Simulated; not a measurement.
**SiNH₂ (quartet): from Hartree-Fock to the top rungs at distance Si1–N2 = 3.432 Å, cc-pVDZ**

How much of the correlation energy of SiNH₂ (quartet) does each wave-function method recover here?

The runs use an electronic-structure code, Gaussian basis; cc-pVDZ, core rule «outside noble gas», up to 6 orbitals frozen.

The runs, in order: UHF; CCSD(T) on ROHF; CCSD(T) on UHF; BCCD(T) on ROHF; CISD; CCSDT(Q) on ROHF; CCSDT(Q) on UHF; CASSCF and MRCISD+Q, 5 electrons in 5 orbitals; CASSCF and NEVPT2, 5 electrons in 5 orbitals; CASSCF and MRCISD+Q, 11 electrons in 10 orbitals; CASSCF and NEVPT2, 11 electrons in 10 orbitals.

19 further runs of the same task are left out: 1 for a mislabelled method, 10 that didn't finish, 8 set aside as unsound or not needed.

## (1) The system

The geometry derives from a PBE0/def2-TZVP stationary point (not a proven minimum). One bond is set to the value named and the two fragments are kept rigid.

4 atoms, charge 0, spin multiplicity 4.

Atoms are counted from 1 here; the program's logs count them from 0.

Bond lengths: Si1–H3 1.470 Å, Si1–H4 1.470 Å. Angles: H3–Si1–H4 124.6°.

Coordinates:

```
Si    0.00000    0.00000    1.05862
N     0.00000    0.00000   -2.37338
H     0.00000    1.30196    1.74192
H     0.00000   -1.30196    1.74192
```

In the tables R marks a restricted open-shell determinant and U an unrestricted one; 'valence' is the active space of 11 electrons in 10 orbitals; 'pair' is the active space of 5 electrons in 5 orbitals; energies count from the table's Hartree-Fock row.

## (2) UHF

File in.yaml:

```yaml
crystal:
  periodic: [false, false, false]
  atoms:
    - {symbol: Si, position_ang: [0.000000, 0.000000, 1.058616]}
    - {symbol: N, position_ang: [0.000000, 0.000000, -2.373384]}
    - {symbol: H, position_ang: [0.000000, 1.301958, 1.741921]}
    - {symbol: H, position_ang: [0.000000, -1.301958, 1.741921]}
basis:
  gaussian: {orbitals: cc-pVDZ}
magnetization: {spin_polarized: true, initial_magnetization: 3}
hamiltonian: {xc: hf}
output: {orbitals: {seedname: orbitals}}
```

Run with:

```sh
$ dft run in.yaml --threads 1 --pin off --events-out ev --progress --plain --max-ram 2393MiB
```

What it wrote:

```text
Functional definition: HF
  name "HF"
  cite "Fock, Z. Phys. 61, 126 (1930) doi:10.1007/BF01340294"
  parent pbe
  exchange = exact_x
  correlation = 0
409 factors; integrals over basis functions are off by at most 1.2e-3 eV
mean field evaluation 1: about -9368.2801 eV, gradient 1.1e1 eV
mean field evaluation 2: about -9368.3064 eV, gradient 1.1e1 eV
mean field evaluation 4: about -9370.8806 eV, gradient 2.6e0 eV
mean field evaluation 8: about -9371.0503 eV, gradient 2.5e-1 eV
mean field evaluation 16: about -9371.1939 eV, gradient 1.0e0 eV
mean field evaluation 32: about -9371.0523 eV, gradient 5.4e-3 eV
mean field evaluation 64: about -9371.1271 eV, gradient 1.2e0 eV
mean field evaluation 96: about -9370.8939 eV, gradient 5.7e-1 eV
mean field evaluation 128: about -9371.3795 eV, gradient 1.1e0 eV
mean field evaluation 160: about -9369.8914 eV, gradient 1.6e-1 eV
mean field evaluation 192: about -9371.0523 eV, gradient 2.8e-4 eV
mean field -9371.50894992 eV, -344.3966016725 hartree, gradient 1.9e-5 eV, S^2 4.498016; 8 other end points of the search recorded, 0 dependent functions left out
reference -9371.50894992 eV, -344.3966016725 hartree; 13, 10 occupied and 29, 32 virtual orbitals, 409 factors
Total energy: -9371.50894992 eV, -344.3966016725 hartree
```

Wall time 0.6 s (1 thread of Intel Xeon 6975P-C, shared host).

From the report: ⟨S²⟩ of the determinant 4.498 (pure quartet: 3.75). The determinant is far from a pure spin state, so its energy mixes those of several spin states (harmless only where they are near-degenerate, as at dissociation).

## (3) CCSD(T) on ROHF

Changes to in.yaml since step 2:

```diff
@@ -9,4 +9,3 @@
   gaussian: {orbitals: cc-pVDZ}
-magnetization: {spin_polarized: true, initial_magnetization: 3}
-hamiltonian: {xc: hf}
-output: {orbitals: {seedname: orbitals}}
+magnetization: {spin_polarized: false, initial_magnetization: 3}
+correlation: {method: ccsd_t, electrons: outside_noble_gas}
```

Same command.

What it wrote (excerpt; [...] marks lines left out):

```text
Functional definition: HF
  name "HF"
  cite "Fock, Z. Phys. 61, 126 (1930) doi:10.1007/BF01340294"
  parent pbe
[...]
409 factors; integrals over basis functions are off by at most 1.2e-3 eV
[...]
mean field -9370.97399413 eV, -344.3769424099 hartree, gradient 1.9e-6 eV, S^2 3.750000; 6 other end points of the search recorded, 0 dependent functions left out
[...]
determinant -9370.97399413 eV, -344.3769424099 hartree, with singles and doubles -9376.64067887 eV, -344.5851892331 hartree
determinant -9367.73385476 eV, -344.2578694842 hartree, with singles and doubles -9373.46612639 eV, -344.4685265813 hartree
determinant -9367.71930374 eV, -344.2573347442 hartree, with singles and doubles -9373.45239803 eV, -344.4680220735 hartree
determinant -9367.69565272 eV, -344.2564655852 hartree, with singles and doubles -9373.41987001 eV, -344.4668266907 hartree
determinant -9367.65093924 eV, -344.2548223952 hartree, with singles and doubles -9373.22757155 eV, -344.4597598526 hartree
determinant -9367.63525533 eV, -344.2542460220 hartree, with singles and doubles -9373.35876164 eV, -344.4645809995 hartree
unrestricted determinant -9371.50894992 eV, -344.3966016725 hartree, S^2 4.4980
6 core orbitals not correlated: weight in the atoms' cores, before any rotation towards them, 1.000 or more for the frozen orbitals, at most 0.000 for the correlated occupied ones
reference -9370.97399413 eV, -344.3769424099 hartree; 7, 4 occupied and 29, 32 virtual orbitals, 409 factors
second order -4.37728206 eV of doubles, -0.05009570 eV of singles
cycle   1  -5.66656869 eV  change    1.2e-4 eV  update   9.0e-4
[...]
cycle   9  -5.66683699 eV  change    1.1e-5 eV  update   5.0e-6
perturbative correction -0.08833540 eV, -0.0032462661 hartree
Total energy: -9376.72916652 eV, -344.5884410941 hartree
```

Run time: 2.9 s. Hardware: 1 thread of Intel Xeon 6975P-C, shared host.

From the report: correlation -5.7552 eV; T1 0.013; largest double amplitude 0.15.

## (4) CCSD(T) on UHF

Changes to in.yaml since step 3:

```diff
@@ -9,3 +9,3 @@
   gaussian: {orbitals: cc-pVDZ}
-magnetization: {spin_polarized: false, initial_magnetization: 3}
+magnetization: {spin_polarized: true, initial_magnetization: 3}
 correlation: {method: ccsd_t, electrons: outside_noble_gas}
```

Same command.

What it wrote (excerpt; [...] marks lines left out):

```text
Functional definition: HF
  name "HF"
  cite "Fock, Z. Phys. 61, 126 (1930) doi:10.1007/BF01340294"
  parent pbe
[...]
409 factors; integrals over basis functions are off by at most 1.2e-3 eV
[...]
mean field -9371.50894992 eV, -344.3966016725 hartree, gradient 7.8e-7 eV, S^2 4.498015; 23 other end points of the search recorded, 0 dependent functions left out
determinant -9371.50894992 eV, -344.3966016725 hartree, with singles and doubles -9376.62705095 eV, -344.5846884165 hartree
determinant -9370.89868065 eV, -344.3741746907 hartree, with singles and doubles -9376.21241679 eV, -344.5694508919 hartree
determinant -9370.79307276 eV, -344.3702936724 hartree, with singles and doubles -9376.11421291 eV, -344.5658419658 hartree
determinant -9370.02750657 eV, -344.3421596338 hartree, with singles and doubles -9375.53015540 eV, -344.5443782483 hartree
[...]
determinant -9370.89868065 eV, -344.3741746907 hartree, with singles and doubles -9376.23155560 eV, -344.5701542301 hartree
determinant -9370.79307276 eV, -344.3702936724 hartree, with singles and doubles -9376.13800854 eV, -344.5667164393 hartree
determinant -9371.05225930 eV, -344.3798186018 hartree, with singles and doubles -9376.64261930 eV, -344.5852605426 hartree
determinant -9371.05225930 eV, -344.3798186018 hartree, with singles and doubles -9376.64281298 eV, -344.5852676602 hartree
6 core orbitals not correlated: weight in the atoms' cores, before any rotation towards them, 1.000 or more for the frozen orbitals, at most 0.000 for the correlated occupied ones
reference -9371.50894992 eV, -344.3966016725 hartree; 7, 4 occupied and 29, 32 virtual orbitals, 409 factors
second order -3.99340964 eV of doubles, -0.00000000 eV of singles
cycle   1  -5.13788572 eV  change    1.6e-6 eV  update   4.9e-6
perturbative correction -0.07285887 eV, -0.0026775139 hartree
Total energy: -9376.71969450 eV, -344.5880930039 hartree
```

Run time: 6.5 s. Hardware: 1 thread of Intel Xeon 6975P-C, shared host.

From the report: ⟨S²⟩ of the determinant 4.498 (pure quartet: 3.75); correlation -5.2107 eV; T1 0.053; largest double amplitude 0.06. The determinant is far from a pure spin state, so its energy mixes those of several spin states (harmless only where they are near-degenerate, as at dissociation).

## (5) BCCD(T) on ROHF

Changes to in.yaml since step 4:

```diff
@@ -9,3 +9,3 @@
   gaussian: {orbitals: cc-pVDZ}
-magnetization: {spin_polarized: true, initial_magnetization: 3}
-correlation: {method: ccsd_t, electrons: outside_noble_gas}
+magnetization: {spin_polarized: false, initial_magnetization: 3}
+correlation: {method: bccd_t, electrons: outside_noble_gas}
```

Same command.

What it wrote (excerpt; [...] marks lines left out):

```text
Functional definition: HF
  name "HF"
  cite "Fock, Z. Phys. 61, 126 (1930) doi:10.1007/BF01340294"
  parent pbe
[...]
409 factors; integrals over basis functions are off by at most 1.2e-3 eV
[...]
mean field -9370.97399413 eV, -344.3769424099 hartree, gradient 1.9e-6 eV, S^2 3.750000; 6 other end points of the search recorded, 0 dependent functions left out
[...]
determinant -9370.97399413 eV, -344.3769424099 hartree, with singles and doubles -9376.64067887 eV, -344.5851892331 hartree
determinant -9367.73385476 eV, -344.2578694842 hartree, with singles and doubles -9373.46612639 eV, -344.4685265813 hartree
determinant -9367.71930374 eV, -344.2573347442 hartree, with singles and doubles -9373.45239803 eV, -344.4680220735 hartree
determinant -9367.69565272 eV, -344.2564655852 hartree, with singles and doubles -9373.41987001 eV, -344.4668266907 hartree
determinant -9367.65093924 eV, -344.2548223952 hartree, with singles and doubles -9373.22757155 eV, -344.4597598526 hartree
determinant -9367.63525533 eV, -344.2542460220 hartree, with singles and doubles -9373.35876164 eV, -344.4645809995 hartree
unrestricted determinant -9371.50894992 eV, -344.3966016725 hartree, S^2 4.4980
6 core orbitals not correlated: weight in the atoms' cores, before any rotation towards them, 1.000 or more for the frozen orbitals, at most 0.000 for the correlated occupied ones
reference -9370.97399413 eV, -344.3769424099 hartree; 7, 4 occupied and 29, 32 virtual orbitals, 409 factors
second order -4.37728206 eV of doubles, -0.05009570 eV of singles
cycle   1  -5.66550401 eV  change    1.2e-3 eV  update   2.2e-3
[...]
cycle   8  -5.66440339 eV  change   -4.4e-6 eV  update   1.3e-5
perturbative correction -0.09074920 eV, -0.0033349716 hartree
Total energy: -9376.72914672 eV, -344.5884403666 hartree
```

Wall time 2.7 s (1 thread of Intel Xeon 6975P-C, shared host).

From the report: correlation -5.7552 eV; largest double amplitude 0.15.

## (6) CISD

Changes to in.yaml since step 5:

```diff
@@ -10,2 +10,2 @@
 magnetization: {spin_polarized: false, initial_magnetization: 3}
-correlation: {method: bccd_t, electrons: outside_noble_gas}
+correlation: {active_space: {ras: {orbitals: [4, 3, 29], electrons: 11, max_holes: 2, max_particles: 2}, fixed_orbitals: true}}
```

The command is unchanged.

What it wrote:

```text
Functional definition: HF
  name "HF"
  cite "Fock, Z. Phys. 61, 126 (1930) doi:10.1007/BF01340294"
  parent pbe
  exchange = exact_x
  correlation = 0
409 factors; integrals over basis functions are off by at most 1.2e-3 eV
mean field evaluation 1: about -9365.5214 eV, gradient 1.7e1 eV
mean field evaluation 2: about -9365.5397 eV, gradient 1.7e1 eV
mean field evaluation 4: about -9365.8460 eV, gradient 1.8e1 eV
mean field evaluation 8: about -9368.6680 eV, gradient 8.3e0 eV
mean field evaluation 16: about -9370.9720 eV, gradient 4.2e-1 eV
mean field evaluation 32: about -9365.0416 eV, gradient 1.5e1 eV
mean field -9370.97399413 eV, -344.3769424099 hartree, gradient 1.9e-6 eV, S^2 3.750000; 1 other end points of the search recorded, 0 dependent functions left out
reference -9370.97399413 eV, -344.3769424099 hartree; 13, 10 occupied and 29, 32 virtual orbitals, 409 factors
state -9376.21381096 eV, -344.5695021270 hartree
Total energy: -9376.21381096 eV, -344.5695021270 hartree
```

It took 6 s on 1 thread of Intel Xeon 6975P-C, shared host.

From the report: 46,287 determinants.

## (7) CCSDT(Q) on ROHF

Changes to in.yaml since step 6:

```diff
@@ -10,2 +10,2 @@
 magnetization: {spin_polarized: false, initial_magnetization: 3}
-correlation: {active_space: {ras: {orbitals: [4, 3, 29], electrons: 11, max_holes: 2, max_particles: 2}, fixed_orbitals: true}}
+correlation: {method: ccsdt_q, electrons: outside_noble_gas}
```

The command is unchanged.

What it wrote (excerpt; [...] marks lines left out):

```text
Functional definition: HF
  name "HF"
  cite "Fock, Z. Phys. 61, 126 (1930) doi:10.1007/BF01340294"
  parent pbe
[...]
756 factors; integrals over basis functions are off by at most 1.6e-7 eV
[...]
mean field -9370.97404293 eV, -344.3769442032 hartree, gradient 2.0e-6 eV, S^2 3.750000; 6 other end points of the search recorded, 0 dependent functions left out
[...]
determinant -9370.97404293 eV, -344.3769442032 hartree, with singles and doubles -9376.64073190 eV, -344.5851911820 hartree
determinant -9367.73392593 eV, -344.2578720997 hartree, with singles and doubles -9373.46618204 eV, -344.4685286265 hartree
determinant -9367.71937533 eV, -344.2573373749 hartree, with singles and doubles -9373.45245720 eV, -344.4680242479 hartree
determinant -9367.69573244 eV, -344.2564685149 hartree, with singles and doubles -9373.41993710 eV, -344.4668291563 hartree
determinant -9367.65099899 eV, -344.2548245910 hartree, with singles and doubles -9373.22763241 eV, -344.4597620890 hartree
determinant -9367.63533546 eV, -344.2542489669 hartree, with singles and doubles -9373.35882836 eV, -344.4645834515 hartree
unrestricted determinant -9371.50900770 eV, -344.3966037962 hartree, S^2 4.4980
6 core orbitals not correlated: weight in the atoms' cores, before any rotation towards them, 1.000 or more for the frozen orbitals, at most 0.000 for the correlated occupied ones
reference -9370.97404293 eV, -344.3769442032 hartree; 7, 4 occupied and 29, 32 virtual orbitals, 756 factors
second order -4.37731690 eV of doubles, -0.05009541 eV of singles
cycle   1  -5.31506838 eV  change   -8.9e-1 eV  update   7.4e-2
[...]
cycle  25  -5.78009843 eV  change   -8.9e-8 eV  update   1.4e-6
perturbative correction -0.00438574 eV, -0.0001611730 hartree
Total energy: -9376.75852709 eV, -344.5895200754 hartree
```

Run time: 16 s. Hardware: 1 thread of Intel Xeon 6975P-C, shared host; peak memory 0.32 GiB.

From the report: correlation -5.7845 eV; T1 0.014; largest double amplitude 0.18.

## (8) CCSDT(Q) on UHF

Changes to in.yaml since step 7:

```diff
@@ -9,3 +9,3 @@
   gaussian: {orbitals: cc-pVDZ}
-magnetization: {spin_polarized: false, initial_magnetization: 3}
+magnetization: {spin_polarized: true, initial_magnetization: 3}
 correlation: {method: ccsdt_q, electrons: outside_noble_gas}
```

The command is unchanged.

What it wrote (excerpt; [...] marks lines left out):

```text
Functional definition: HF
  name "HF"
  cite "Fock, Z. Phys. 61, 126 (1930) doi:10.1007/BF01340294"
  parent pbe
[...]
756 factors; integrals over basis functions are off by at most 1.6e-7 eV
[...]
mean field -9371.50900770 eV, -344.3966037962 hartree, gradient 7.8e-7 eV, S^2 4.498019; 21 other end points of the search recorded, 0 dependent functions left out
determinant -9371.50900770 eV, -344.3966037962 hartree, with singles and doubles -9376.62710348 eV, -344.5846903467 hartree
determinant -9370.89874353 eV, -344.3741770014 hartree, with singles and doubles -9376.21246652 eV, -344.5694527194 hartree
determinant -9370.79313305 eV, -344.3702958878 hartree, with singles and doubles -9376.11426493 eV, -344.5658438775 hartree
determinant -9370.02757415 eV, -344.3421621171 hartree, with singles and doubles -9375.53020889 eV, -344.5443802140 hartree
[...]
determinant -9370.79313305 eV, -344.3702958878 hartree, with singles and doubles -9376.13805744 eV, -344.5667182364 hartree
determinant -9371.05230758 eV, -344.3798203762 hartree, with singles and doubles -9376.64267177 eV, -344.5852624708 hartree
determinant -9371.05230758 eV, -344.3798203762 hartree, with singles and doubles -9376.64286649 eV, -344.5852696265 hartree
6 core orbitals not correlated: weight in the atoms' cores, before any rotation towards them, 1.000 or more for the frozen orbitals, at most 0.000 for the correlated occupied ones
reference -9371.50900770 eV, -344.3966037962 hartree; 7, 4 occupied and 29, 32 virtual orbitals, 756 factors
second order -3.99342742 eV of doubles, -0.00000000 eV of singles
cycle   1  -4.79716673 eV  change   -8.0e-1 eV  update   6.6e-2
[...]
cycle  11  -5.24502859 eV  change   -5.9e-7 eV  update   5.8e-7
perturbative correction -0.00533239 eV, -0.0001959618 hartree
Total energy: -9376.75936869 eV, -344.5895510035 hartree
```

Run time: 74 s. Hardware: 1 thread of Intel Xeon 6975P-C, shared host; peak memory 0.58 GiB.

From the report: ⟨S²⟩ of the determinant 4.498 (pure quartet: 3.75); correlation -5.2504 eV; T1 0.110; largest double amplitude 0.23. The determinant is far from a pure spin state, so its energy mixes those of several spin states (harmless only where they are near-degenerate, as at dissociation).

## (9) CASSCF and MRCISD+Q, 5 electrons in 5 orbitals

Changes to in.yaml since step 8:

```diff
@@ -9,3 +9,3 @@
   gaussian: {orbitals: cc-pVDZ}
-magnetization: {spin_polarized: true, initial_magnetization: 3}
-correlation: {method: ccsdt_q, electrons: outside_noble_gas}
+magnetization: {spin_polarized: false, initial_magnetization: 3}
+correlation: {method: fic_mrcisd_q, electrons: outside_noble_gas, active_space: {window: {electrons: 5, orbitals: 5}}}
```

Same command.

What it wrote (excerpt; [...] marks lines left out):

```text
Functional definition: HF
  name "HF"
  cite "Fock, Z. Phys. 61, 126 (1930) doi:10.1007/BF01340294"
  parent pbe
[...]
409 factors; integrals over basis functions are off by at most 1.2e-3 eV
[...]
mean field -9370.97399413 eV, -344.3769424099 hartree, gradient 1.9e-6 eV, S^2 3.750000; 1 other end points of the search recorded, 0 dependent functions left out
reference -9370.97399413 eV, -344.3769424099 hartree; 13, 10 occupied and 29, 32 virtual orbitals, 409 factors
state -9371.57712550 eV, -344.3991070789 hartree
contracted CI cycle   1: correlation 0.00000000 eV, 0.0000000000 hartree, residual 1.84e1 eV
contracted CI cycle   2: correlation -4.69060974 eV, -0.1723767284 hartree, residual 2.11e0 eV
contracted CI cycle   3: correlation -4.78258418 eV, -0.1757567268 hartree, residual 6.28e-1 eV
contracted CI cycle   4: correlation -4.79149306 eV, -0.1760841223 hartree, residual 2.03e-1 eV
contracted CI cycle   5: correlation -4.79245184 eV, -0.1761193566 hartree, residual 6.85e-2 eV
contracted CI cycle   6: correlation -4.79255290 eV, -0.1761230705 hartree, residual 2.35e-2 eV
contracted CI cycle   7: correlation -4.79256616 eV, -0.1761235580 hartree, residual 1.04e-2 eV
contracted CI cycle   8: correlation -4.79256842 eV, -0.1761236408 hartree, residual 4.16e-3 eV
contracted CI cycle   9: correlation -4.79256881 eV, -0.1761236551 hartree, residual 1.52e-3 eV
state -9371.57712550 eV, -344.3991070789 hartree; corrected -9376.77040060 eV, -344.5899564187 hartree
Total energy: -9376.77040060 eV, -344.5899564187 hartree
```

It took 0.84 s on 1 thread of Intel Xeon 6975P-C, shared host.

From the report: 8 determinants; active occupations 1.88, 1.00, 1.00, 1.00, 0.12.

## (10) CASSCF and NEVPT2, 5 electrons in 5 orbitals

Changes to in.yaml since step 9:

```diff
@@ -10,2 +10,2 @@
 magnetization: {spin_polarized: false, initial_magnetization: 3}
-correlation: {method: fic_mrcisd_q, electrons: outside_noble_gas, active_space: {window: {electrons: 5, orbitals: 5}}}
+correlation: {method: sc_nevpt2, electrons: outside_noble_gas, active_space: {window: {electrons: 5, orbitals: 5}}}
```

Launched as before.

What it wrote:

```text
Functional definition: HF
  name "HF"
  cite "Fock, Z. Phys. 61, 126 (1930) doi:10.1007/BF01340294"
  parent pbe
  exchange = exact_x
  correlation = 0
409 factors; integrals over basis functions are off by at most 1.2e-3 eV
mean field evaluation 1: about -9365.5214 eV, gradient 1.7e1 eV
mean field evaluation 2: about -9365.5397 eV, gradient 1.7e1 eV
mean field evaluation 4: about -9365.8460 eV, gradient 1.8e1 eV
mean field evaluation 8: about -9368.6680 eV, gradient 8.3e0 eV
mean field evaluation 16: about -9370.9720 eV, gradient 4.2e-1 eV
mean field evaluation 32: about -9365.0416 eV, gradient 1.5e1 eV
mean field -9370.97399413 eV, -344.3769424099 hartree, gradient 1.9e-6 eV, S^2 3.750000; 1 other end points of the search recorded, 0 dependent functions left out
reference -9370.97399413 eV, -344.3769424099 hartree; 13, 10 occupied and 29, 32 virtual orbitals, 409 factors
state -9371.57712550 eV, -344.3991070789 hartree
state -9371.57712550 eV, -344.3991070789 hartree; corrected -9375.55922097 eV, -344.5454463883 hartree
Total energy: -9375.55922097 eV, -344.5454463883 hartree
```

Wall time 0.42 s (1 thread of Intel Xeon 6975P-C, shared host).

From the report: 8 determinants; active occupations 1.88, 1.00, 1.00, 1.00, 0.12.

(Part 1 of 2 ends here.)
